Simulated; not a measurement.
# Mn$_{3}$Pt: collinear antiferromagnetic states by several functionals

Data:

```cif
data_Mn3Pt
_chemical_formula_sum 'Mn3 Pt1'
_space_group_name_H-M_alt 'Pm-3m'
_space_group_IT_number 221
_space_group_name_Hall '-P 4 2 3'
_cell_length_a 3.88922
_cell_length_b 3.88922
_cell_length_c 3.88922
_cell_angle_alpha 90.000
_cell_angle_beta 90.000
_cell_angle_gamma 90.000
loop_
_atom_site_label
_atom_site_type_symbol
_atom_site_symmetry_multiplicity
_atom_site_Wyckoff_symbol
_atom_site_fract_x
_atom_site_fract_y
_atom_site_fract_z
_atom_site_occupancy
Mn1 Mn 3 c 0.00000 0.50000 0.50000 1
Pt1 Pt 1 a 0.00000 0.00000 0.00000 1
```

All levels run on one cell, taken as given; the pressures of the states tabled below differ: LDA -22, PBE -6, PBEsol -14 GPa.

All runs by the program (plane waves, PAW, no spin-orbit coupling). Each level starts from the same collinear signs and may move once to an order that its couplings favour. T is the Tyablikov value of a classical Heisenberg model on couplings at constrained moments; it is listed only where the order reached is stable and of the measured type (ferro-, ferri- or compensated antiferromagnetic; the pattern itself was not checked).

| level | largest site moment (μB, in a sphere of 0.41 times the shortest bond) | state reached | T (K) |
|---|---|---|---|
| LDA | 3.28 | antiferromagnetic (compensated), doubled cell, metal | not comparable |
| PBE | 3.48 | antiferromagnetic (compensated), doubled cell, metal | not comparable |
| PBEsol | 3.45 | antiferromagnetic (compensated), doubled cell, metal | not comparable |

**Question.** Why is no computed temperature set against the measured Néel temperature, and what is the measured one?

**Answer.** Measured: 475 K (measured; Eduardo Mendive-Tapia, Julie B. Staunton, Physical review. B./Physical review. B (2019), arXiv:1812.08653). At all three levels the collinear state reached (the three Mn moments of each primitive cell parallel, and reversed in the next cell along one axis) is unstable: its own couplings favour turning the moments away from it, so it gives no ordering temperature. In experiment, Mn$_{3}$Pt has a non-collinear triangular order at low temperature, which collinear runs cannot hold, and just below the Néel temperature a collinear antiferromagnetic order with another pattern than the one computed here.

The program is an electronic-structure code.
